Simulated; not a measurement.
In LDA in a plane-wave PAW code, ZrS₂ in the CdI2 type structure (P-3m1) relaxes to a = 3.596 Å, c = 5.653 Å. Zr has 6 nearest neighbours from 2.53 Å (octahedral); S has 3 nearest neighbours from 2.53 Å (trigonal pyramidal). Against the elements it lies at -1.60 eV/atom, with no fitted shifts.

It is gapped at this level: 0.47 eV (indirect). The valence maximum lies at Γ and the conduction minimum at L (3 equivalent valleys). Electrons at the band edge weigh 0.27, 0.55, 2.3 mₑ (principal values). The hole mass is 0.19, 21, 21 mₑ (principal values).

An equation-of-state fit gives a bulk modulus of 32.2 GPa.

Measured, for comparison: gap (eV) 1.70 [fundamental, indirect; temperature not stated; as given in Miłosz Rybak, Tomasz Woźniak, Magdalena Birowska et al., Nanomaterials (2022), arXiv:2210.12074] against 0.47 (no spin–orbit coupling); a (Å) 3.662 [temperature not stated; as given in Torbjörn Björkman, The Journal of Chemical Physics (2014), arXiv:1406.2436] against 3.596; c (Å) 5.805 [temperature not stated; as given in Torbjörn Björkman, The Journal of Chemical Physics (2014), arXiv:1406.2436] against 5.653. The calculation is for a static lattice.

The cell was relaxed with LDA under the symmetry of its start. No spin polarisation was allowed. A crystal of weakly bound layers computed without a dispersion correction: the cell and the soft elastic constants depend strongly on that. The references are the lowest solids computed at this level, not always the standard phases. Spin–orbit coupling is left out wherever it is not named.

Potentials: the later of the program's two PAW sets.
